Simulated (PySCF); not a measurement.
# B3LYP/def2-SVP run of CCl4 (carbon tetrachloride)

Aim: the energy change on altering one bond length of CCl4 (carbon tetrachloride) at B3LYP/def2-SVP, from 2 runs. 

The results are computed with PySCF 2.14.0.

1 further run of the same task is left out (set aside as unsound or not needed).

**Experimental background.**

Q: Where does the vapour absorb in the ultraviolet?

A: Synchrotron photoabsorption at room temperature, with a resolution of a few meV, finds a weak lowest band at 6.156 eV, which the source links to Jahn–Teller distortion of the first excited state [1]. Stronger maxima follow at 7.06 and 8.93 eV, both assigned to valence transitions, although the second may also contain a 4s Rydberg contribution [1]. Earlier absorption spectra quoted there place the 7.06 eV maximum about 0.02 eV lower or higher [1]. The bands at 9.343 and 9.652 eV are of mixed valence and Rydberg character, the latter being the strongest, and a Rydberg band lies at 10.26 eV [1].

Q: What do the core-level spectra show?

A: Soft X-ray absorption of the gas gives chlorine L₃ peaks at 200.35 eV (2p₃/₂ → 7a₁*), 203.15 eV (2p₃/₂ → 8t₂*) and 203.98 eV (Rydberg), and a carbon K-edge peak at 290.91 eV (1s → 8t₂*) [3]. These are fitted components, assigned with the help of earlier literature [3]. The L₂ partners lie 1.6 eV higher [3], so a calculation without spin–orbit coupling should fall roughly 0.5 eV above the L₃ positions.

Q: What are the vibrational frequencies and the rotational constant?

A: Values quoted from earlier experiments are 218.0 cm⁻¹ for the e bend (ν₂), 309.7 cm⁻¹ for the t₂ bend (ν₄), 456.6 cm⁻¹ for the symmetric stretch (ν₁) and 790.6 cm⁻¹ for the asymmetric stretch (ν₃) [3]. Anharmonicity lowers such fundamentals below the harmonic frequencies, but ν₃ is also pushed upwards by Fermi resonance with ν₁ + ν₄, so it is a poor test of a harmonic calculation. The rotational constant, also quoted, is 0.057 cm⁻¹ [3].

Q: What is known of ionisation and positron binding?

A: The second ionisation energy, for removal of a 7t₂ electron, is 12.27 eV; this is an adiabatic value quoted from earlier photoelectron data [1]. Resonant annihilation in the gas gives a positron binding energy of 55 ± 10 meV, the wide error bar reflecting additional uncertainties in the measurement [2].

Sources

[1] "Symmetry Breaking in the Lowest-Lying Excited-State of CCl4: Valence Shell Spectroscopy in the 5.0–10.8 eV Photon Energy Range" (2024, doi:10.3390/molecules29235619)
[2] "Effect of chlorination on positron binding to hydrocarbons: experiment and theory" (2021, arXiv:2104.05338)
[3] "Measurement of Coherent Vibrational Dynamics with X-ray Transient Absorption Spectroscopy Simultaneously at the Carbon K- and Chlorine L$_{2,3}$- Edges" (2024, arXiv:2405.05437)

The runs below aren't set against these values.

## Step 1: Starting point

CCl4 has 5 atoms, charge 0, and is taken as a singlet. SMILES: `ClC(Cl)(Cl)Cl`. The coordinates come from a GFN2-xTB relaxation.

Bond lengths: Cl1–C2 1.769 Å, C2–Cl3 1.769 Å, C2–Cl4 1.769 Å, C2–Cl5 1.769 Å. Angles: Cl1–C2–Cl3 109.4°, Cl1–C2–Cl4 109.5°, Cl1–C2–Cl5 109.5°, Cl3–C2–Cl4 109.5°, Cl3–C2–Cl5 109.5°, Cl4–C2–Cl5 109.5°.

## Step 2: A single-point energy at B3LYP/def2-SVP

Contents of job.py:

```python
from pyscf import gto, dft

mol = gto.Mole()
mol.atom = '''
Cl    -1.266646     0.278489     3.080688
C     -0.000208     0.000265    -0.000208
Cl     2.734623    -1.920377     0.089819
Cl    -2.273133    -1.391689    -2.017472
Cl     0.805345     3.033313    -1.152827
'''
mol.charge = 0
mol.unit = 'bohr'
mol.verbose = 4
mol.basis = 'def2-svp'
mol.max_memory = 1860
mol.spin = 0
mol.build()

mf = dft.RKS(mol, xc='b3lyp')
mf.conv_tol = 1e-10
mf.grids.level = 5
mf.kernel()
if not mf.converged:
    mf = mf.newton().run(mf.mo_coeff, mf.mo_occ)

e_tot = mf.e_tot
print('Final energy', e_tot)
```

Launch:

```console
$ OMP_NUM_THREADS=1 python job.py
```

The program printed:

```text
PySCF version 2.14.0

[INPUT] num. atoms = 5
[INPUT] num. electrons = 74
[INPUT] charge = 0
[INPUT] spin (= nelec alpha-beta = 2S) = 0
[INPUT] symmetry False subgroup None
[INPUT] Mole.unit = bohr
[INPUT] Symbol           X                Y                Z      unit          X                Y                Z       unit  Magmom
[INPUT]  1 Cl    -0.670280197503   0.147370032292   1.630229883555 AA   -1.266646000000   0.278489000000   3.080688000000 Bohr   0.0
[INPUT]  2 C     -0.000110068860   0.000140231961  -0.000110068860 AA   -0.000208000000   0.000265000000  -0.000208000000 Bohr   0.0
[INPUT]  3 Cl     1.447100172058  -1.016219744775   0.047530167908 AA    2.734623000000  -1.920377000000   0.089819000000 Bohr   0.0
[INPUT]  4 Cl    -1.202890180990  -0.736450103488  -1.067600206069 AA   -2.273133000000  -1.391689000000  -2.017472000000 Bohr   0.0
[INPUT]  5 Cl     0.426170220928   1.605160113187  -0.610049776533 AA    0.805345000000   3.033313000000  -1.152827000000 Bohr   0.0

nuclear repulsion = 439.696943448976
number of shells = 38
number of NR pGTOs = 168
number of NR cGTOs = 86
basis = def2-svp
ecp = {}

******** <class 'pyscf.dft.rks.RKS'> ********
method = RKS
initial guess = minao
damping factor = 0
level_shift factor = 0
DIIS = <class 'pyscf.scf.diis.CDIIS'>
diis_start_cycle = 1
diis_space = 8
diis_damp = 0
SCF conv_tol = 1e-10
SCF conv_tol_grad = None
SCF max_cycles = 50
direct_scf = True
direct_scf_tol = 1e-13
XC library pyscf.dft.libxc version 7.0.0
    S. Lehtola, C. Steigemann, M. J.T. Oliveira, and M. A.L. Marques.,  SoftwareX 7, 1–5 (2018)
XC functionals = b3lyp
    P. J. Stephens, F. J. Devlin, C. F. Chabalowski, and M. J. Frisch.,  J. Phys. Chem. 98, 11623 (1994)
radial grids:
    Treutler-Ahlrichs [JCP 102, 346 (1995); DOI:10.1063/1.469408] (M4) radial grids

becke partition: Becke, JCP 88, 2547 (1988); DOI:10.1063/1.454033
pruning grids: <function nwchem_prune>
grids dens level: 5
symmetrized grids: False
atomic radii adjust function: <function treutler_atomic_radii_adjust>
small_rho_cutoff = 0
Set gradient conv threshold to 1e-05
Initial guess from minao.
tot grids = 215176
init E= -1878.8505154861
  HOMO = -0.33394642732012  LUMO = -0.0567735278273558  gap/eV = 7.54226
cycle= 1 E= -1878.18357172387  delta_E= 0.667  |g|= 0.712  |ddm|= 2.61
  HOMO = -0.320154962658098  LUMO = -0.114512125398227  gap/eV = 5.59583
cycle= 2 E= -1877.72212094864  delta_E= 0.461  |g|= 1.62  |ddm|=  1.9
  HOMO = -0.306958271158639  LUMO = -0.0329235632991893  gap/eV = 7.45686
cycle= 3 E= -1878.31207711805  delta_E= -0.59  |g|= 0.0561  |ddm|=  1.3
  HOMO = -0.315773534544276  LUMO = -0.0374458365002197  gap/eV = 7.57368
cycle= 4 E= -1878.3126778563  delta_E= -0.000601  |g|= 0.0205  |ddm|= 0.073
  HOMO = -0.313154526802862  LUMO = -0.0343197165572198  gap/eV = 7.58748
cycle= 5 E= -1878.31277993304  delta_E= -0.000102  |g|= 0.00109  |ddm|= 0.0241
  HOMO = -0.313159471757622  LUMO = -0.0342291714068894  gap/eV = 7.59008
cycle= 6 E= -1878.31278024244  delta_E= -3.09e-07  |g|= 0.000151  |ddm|= 0.00158
  HOMO = -0.313176303968121  LUMO = -0.0342412986307727  gap/eV = 7.59021
cycle= 7 E= -1878.31278025012  delta_E= -7.68e-09  |g|= 1.18e-05  |ddm|= 0.000315
  HOMO = -0.313176311059729  LUMO = -0.034241188757234  gap/eV = 7.59021
cycle= 8 E= -1878.31278025015  delta_E= -3.82e-11  |g|= 3.14e-06  |ddm|= 1.83e-05
  HOMO = -0.313175847390871  LUMO = -0.034241222742303  gap/eV = 7.59020
Extra cycle  E= -1878.31278025015  delta_E= 9.09e-13  |g|= 3.51e-06  |ddm|= 1.02e-05
converged SCF energy = -1878.31278025015
Final energy -1878.3127802501526
```

Run time: 13 s. Hardware: 1 thread of Arm Neoverse V2, shared host; peak memory 0.45 GiB.

## Step 3: The distorted shape, same level

Contents of mol.xyz:

```xyz
5

Cl    -1.005377     0.220988     2.445430
C     -0.000110     0.000140    -0.000110
Cl     1.447100    -1.016220     0.047530
Cl    -1.202890    -0.736450    -1.067600
Cl     0.426170     1.605160    -0.610050
```

Contents of run.py:

```python
from pyscf import gto, dft

mol = gto.M(
    atom='mol.xyz',
    verbose=3,
    max_memory=1860,
    basis='def2-svp',
    charge=0,
)

calc0 = dft.RKS(mol)
calc0.xc = 'b3lyp'
calc0.grids.level = 5
calc0.conv_tol = 1e-10
calc0.kernel()
if not calc0.converged:
    calc0 = calc0.newton().run(calc0.mo_coeff, calc0.mo_occ)

e_final = calc0.e_tot
print('Final energy', e_final)
```

Launch:

```console
$ OMP_NUM_THREADS=1 python run.py
```

The program printed:

```text
converged SCF energy = -1878.241598681
Final energy -1878.2415986809951
```

Wall time 19 s (1 thread of Arm Neoverse V2, shared host); peak memory 0.45 GiB.

## Step 4: Summary of results

At B3LYP/def2-SVP:

| quantity | value |
| --- | --- |
| first shape: total energy | -1878.31278 Eh |
| first shape: dipole moment | 0.00 D |
| first shape: HOMO energy | -8.52 eV |
| first shape: LUMO energy | -0.93 eV |
| first shape: HOMO–LUMO gap | 7.59 eV |
| distorted shape: total energy | -1878.24160 Eh |
| distorted shape: dipole moment | 3.30 D |
| distorted shape: HOMO energy | -7.63 eV |
| distorted shape: LUMO energy | -4.85 eV |
| distorted shape: HOMO–LUMO gap | 2.78 eV |
| energy change with the Cl1–C2 bond stretched from 1.769 to 2.653 Å | 1.937 eV |

One bond (distorted shape) is far stretched, which a spin-restricted single reference describes badly; a broken-symmetry solution may lie lower. With the Cl1–C2 bond stretched from 1.769 to 2.653 Å the energy rises by 1.94 eV (45 kcal/mol). The first shape isn't relaxed at this level, so the change isn't measured from a minimum. A restricted reference can't describe the breaking bond well at this length.
